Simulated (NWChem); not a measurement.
**One shape, several levels: OCS (carbonyl sulfide)**

Wanted: a comparison of 6 runs (HF/def2-TZVP, PBE0/def2-TZVP, B3LYP/aug-cc-pVDZ, PBE/def2-TZVP, SVWN5/def2-TZVP, r2SCAN/def2-TZVP) of OCS (carbonyl sulfide). 

The results are computed with NWChem 7.3.0.

3 further runs of the same task are left out: 3 set aside as unsound or not needed.

**Experimental background.**

Microwave absorption spectroscopy gives ground-state bond lengths of $116 \pm 2$ pm for O–C and $156 \pm 3$ pm for C–S, quoted from earlier work [4]. These margins are unusually wide for microwave work on so small a molecule.

Laser-induced electron diffraction images the molecule within femtoseconds of ionization. For a cold beam of nearly pure ground-state OCS, a fit of scattering theory to the data gives $115 \pm 3$ pm for O–C and $155 \pm 4$ pm for C–S [4]. Both agree with the microwave values within the uncertainties. Freeing the O–S distance in the fit gives 270 pm, which the source takes as a linear molecule without sign of stretching [4].

Infrared spectroscopy of ices gives band positions for OCS in condensed surroundings. The C–O stretch lies at $2049\ \mathrm{cm^{-1}}$ in solid OCS on compact amorphous solid water at 10 K [2], and near $2040\ \mathrm{cm^{-1}}$ for OCS formed in irradiated CO:H$_2$S ice at 6 and 25 K [3]. In irradiated $^{13}$C$^{18}$O:CS$_2$ ice at 7 K, $^{18}$O$^{13}$CS is clearly identified at $1955\ \mathrm{cm^{-1}}$, whereas the $^{18}$OCS feature at $2009\ \mathrm{cm^{-1}}$ overlaps with C$_3$S$_2$ bands [3]. A band at $860\ \mathrm{cm^{-1}}$, seen when OCS and H atoms are codeposited on the water ice at 10 K, is assigned to the C–S stretch [2]. A harmonic calculation on the free molecule should place the C–O stretch higher, because anharmonicity lowers the fundamental by roughly $30\ \mathrm{cm^{-1}}$ and the ice lowers it further.

Infrared measurements in liquid argon give complexation enthalpies, from which energies for the isolated tetrel-bonded complexes are derived with large computed solvation, thermal and zero-point corrections: $-14.1 \pm 0.9$ kJ/mol with trimethylamine and $-13.6 \pm 1.2$ kJ/mol with dimethyl ether [1]. The difference lies within the uncertainties.

The experimental dipole moment, quoted from earlier work, is 0.715 D, described as pointing from O to S [1].

Sources

[1] "A Combined Experimental/Quantum-Chemical Study of Tetrel, Pnictogen, and Chalcogen Bonds of Linear Triatomic Molecules" (2021, doi:10.3390/molecules26226767)
[2] "Successive H-atom addition to solid OCS on compact amorphous solid water" (2021, arXiv:2109.02296)
[3] "Ice origins of OCS and chemistry of CS2-bearing ice mantles" (2024, arXiv:2410.07736)
[4] "Atomic-resolution imaging of carbonyl sulfide by laser-induced electron diffraction" (2019, arXiv:1905.03541)

The runs below aren't set against these values.

**1. The molecule**

OCS: 3 atoms, total charge 0, spin state singlet. As SMILES, `O=C=S`. The coordinates come from a PBE0-D4/def2-TZVP relaxation.

Bond lengths: O1–C2 1.152 Å, C2–S3 1.558 Å. Angles: O1–C2–S3 180.0°.

**2. Energy and forces at HF/def2-TZVP (run 1)**

mymol.nw reads:

```
START mymol
TITLE "COS gradient"
memory 2200 mb
GEOMETRY units bohr noautosym nocenter noautoz
   O   1.74230859  1.29334746  1.10010406
   C   0.18281211  0.13568234  0.11542447
   S  -1.92510180 -1.42902979 -1.21552854
END
BASIS spherical bse
   O library def2-TZVP
   C library def2-TZVP
   S library def2-TZVP
END
SCF
   thresh 1e-08
   maxiter 80
END
TASK scf gradient
```

Command:

```sh
$ nwchem mymol.nw > mymol.out
```

Output:

```text
[...]
  functions       =    99
[...]
  wavefunction    = RHF
[...]
         Total SCF energy =   -510.340220272500
      One-electron energy =   -861.453566190745
      Two-electron energy =    271.458350037380
 Nuclear repulsion energy =     79.654995880865
        Time for solution =     18.4s
[...]
                         RHF ENERGY GRADIENTS
    atom               coordinates                        gradient
                 x          y          z           x          y          z
   1 O       1.742309   1.293347   1.100104    0.045553   0.033818   0.028763
   2 C       0.182812   0.135682   0.115424   -0.044708  -0.033191  -0.028229
   3 S      -1.925102  -1.429030  -1.215529   -0.000846  -0.000626  -0.000534
[...]
```

Run time: 30 s. Hardware: 1 thread of AMD EPYC 7R43 (Zen 3), shared host; peak memory 0.1 GiB.

**3. Energy and forces at PBE0/def2-TZVP (run 2)**

sp.nw reads:

```
start sp
title "COS"
memory total 2200 mb
charge 0

geometry units angstroms noautosym nocenter noautoz
 O      0.921990     0.684410     0.582150
 C      0.096740     0.071800     0.061080
 S     -1.018720    -0.756210    -0.643230
end

basis spherical bse
 * library def2-TZVP
end

dft
 xc pbe0
 mult 1
 grid fine
 convergence energy 1e-08
 maxiter 100
 mulliken
 print low
end

task dft gradient
```

Command:

```sh
$ nwchem sp.nw > sp.out
```

Output:

```text
[...]
 d= 0,ls=0.0,diis     1   -511.2433823046 -5.91D+02  8.42D-03  1.07D+00     1.6
[...]
 d= 0,ls=0.0,diis    11   -511.3374380260 -4.88D-10  1.10D-07  4.25D-10    13.7
         Total DFT energy =     -511.337438026015
      One electron energy =     -862.020480271387
           Coulomb energy =      310.427531729266
    Exchange-Corr. energy =      -39.399491147329
 Nuclear repulsion energy =       79.655001663435
[...]
      Total Density - Mulliken Population Analysis
     ---------------------------------------------
    Atom       Charge   Shell Charges
 -----------   ------   -------------------------------------------------------
    1 O    8     8.13   0.79  1.18  0.61  0.92  0.30  1.87  1.77  0.65  0.00  0.03  0.00
    2 C    6     5.75   0.86  1.11  0.59  0.48  0.01  1.22  1.06  0.21  0.04  0.14  0.02
    3 S   16    16.12   2.01  0.48  1.48  1.11  0.74  4.18  1.67  0.93  2.32  1.08  0.04  0.07  0.01
[...]
                         DFT ENERGY GRADIENTS
    atom               coordinates                        gradient
                 x          y          z           x          y          z
   1 O       1.742308   1.293347   1.100104   -0.000044  -0.000031  -0.000028
   2 C       0.182812   0.135682   0.115424   -0.000004  -0.000005  -0.000003
   3 S      -1.925102  -1.429030  -1.215528    0.000048   0.000037   0.000030
 Task  times  cpu:       23.7s     wall:       23.7s
 Total times  cpu:       23.7s     wall:       23.7s
```

It took 25 s on 1 thread of AMD EPYC 7R43 (Zen 3), shared host; peak memory 0.12 GiB.

Runs 3 to 5 aren't shown in full; the table further down has their settings and results.

**4. Energy and forces at r2SCAN/def2-TZVP (run 6)**

m1.xyz reads:

```xyz
3
COS r2SCAN
O      0.921990     0.684410     0.582150
C      0.096740     0.071800     0.061080
S     -1.018720    -0.756210    -0.643230
```

run.py reads:

```python
from ase.io import read
from ase.calculators.nwchem import NWChem

system = read('m1.xyz')

calc = NWChem(
    label='m1',
    theory='dft',
    memory='2200 mb',
    basis='def2-TZVP',
    basispar='spherical bse',
    dft={'xc': 'r2scan', 'mult': '1', 'grid': 'fine', 'convergence': 'energy 1e-08', 'iterations': '100', 'mulliken': None},
)
system.calc = calc

forces = system.get_forces()
e = system.get_potential_energy()
print(f"E = {e:.6f} eV")
print("forces (eV/A):")
for s, f in zip(system.symbols, forces):
    print(f"{s:2s} {f[0]:10.5f} {f[1]:10.5f} {f[2]:10.5f}")
print("dipole (e A):", system.get_dipole_moment().round(4))
```

Command:

```sh
$ export ASE_NWCHEM_COMMAND="nwchem PREFIX.nwi > PREFIX.nwo"
$ python run.py
```

Output:

```text
E = -13919.200704 eV
forces (eV/A):
O     0.48928    0.36314    0.30894
C    -0.42773   -0.31738   -0.27007
S    -0.06155   -0.04577   -0.03888
dipole (e A): [-0.1014 -0.0753 -0.064 ]
```

The calculator wrote m1.nwi:

```
title "m1"

permanent_dir m1

scratch_dir m1

start m1

geometry units angstrom nocenter noautosym noautoz
  O  9.2198999999999998e-01 6.8440999999999996e-01 5.8214999999999995e-01
  C  9.6740000000000007e-02 7.1800000000000003e-02 6.1080000000000002e-02
  S  -1.0187200000000001e+00 -7.5621000000000005e-01 -6.4322999999999997e-01
end

memory 2200 mb

basis spherical bse noprint
   * library def2-TZVP
end

dft
  xc r2scan
  mult 1
  grid fine
  convergence energy 1e-08
  iterations 100
  mulliken
end

task dft gradient
```

m1.nwo:

```text
Northwest Computational Chemistry Package (NWChem) 7.3.0
             --------------------------------------------------------

           Job information
           ---------------

    nwchem branch   = 7.3.0
    use scalapack   = T
    input           = m1.nwi
    prefix          = m1.
    data base       = m1/m1.db
    status          = startup
    nproc           =        1

           Memory information
           ------------------

[... 5 lines left out ...]
    hardfail = no
[... 86 lines left out ...]
  convergence criterion.
[... 39 lines left out ...]
          Spatial weights used:  Erf1
[... 32 lines left out ...]
 1-e energy   =    -860.907372
[... 43 lines left out ...]
           Coulomb energy =      310.479985816988
[... 769 lines left out ...]
          Convergence on density requested:  1.00D-05
[... 25 lines left out ...]
          total energy or number of iterations.
[... 34 lines left out ...]
                 ----------------------------------------
                 |  Time  |  1-e(secs)   |  2-e(secs)   |
                 ----------------------------------------
                 |  CPU   |       0.01   |       9.59   |
                 ----------------------------------------
                 |  WALL  |       0.01   |       9.59   |
                 ----------------------------------------

 Task  times  cpu:       27.1s     wall:       27.1s
 Total times  cpu:       27.1s     wall:       27.1s
```

Run time: 29 s. Hardware: 1 thread of AMD EPYC 7R43 (Zen 3), shared host; peak memory 0.12 GiB.

**5. All runs side by side**

| run | level | iteration cap | module | energy (Eh) | dipole moment (D) | HOMO energy (eV) | LUMO energy (eV) | wall time |
| --- | --- | --- | --- | --- | --- | --- | --- | --- |
| 1 | HF/def2-TZVP | 80 | scf | -510.340220 | 0.73 | -11.43 | 3.11 | 30 s |
| 2 | PBE0/def2-TZVP | 100 | dft | -511.337438 | – | – | – | 25 s |
| 3 | B3LYP/aug-cc-pVDZ | 100 | dft | -511.575687 | 0.73 | -8.46 | -1.10 | 30 s |
| 4 | PBE/def2-TZVP | 100 | dft | -511.317317 | 0.67 | -7.44 | -1.79 | 26 s |
| 5 | SVWN5/def2-TZVP | 100 | dft | -509.371604 | 0.76 | – | – | 24 s |
| 6 | r2SCAN/def2-TZVP | 100 | dft | -511.521195 | 0.68 | -7.74 | -1.60 | 29 s |

**6. Outcome**

```
                       quantity          value
            run 6: total energy  -511.52120 Eh
           run 6: dipole moment         0.68 D
             run 6: HOMO energy       -7.74 eV
             run 6: LUMO energy       -1.60 eV
           run 6: HOMO–LUMO gap        6.14 eV
run 6: largest force on an atom     0.683 eV/Å
```

Over runs 1, 3, 4, 5, 6 the dipole moment (its size) runs from 0.67 D (PBE/def2-TZVP) to 0.76 D (SVWN5/def2-TZVP). Over runs 1, 3, 4, 6 the HOMO–LUMO gap runs from 5.64 eV (PBE/def2-TZVP) to 14.54 eV (HF/def2-TZVP). Exact exchange widens orbital gaps. Totals of different functionals can't be ranked against each other. All runs together took 2.7 min, the longest 30 s.
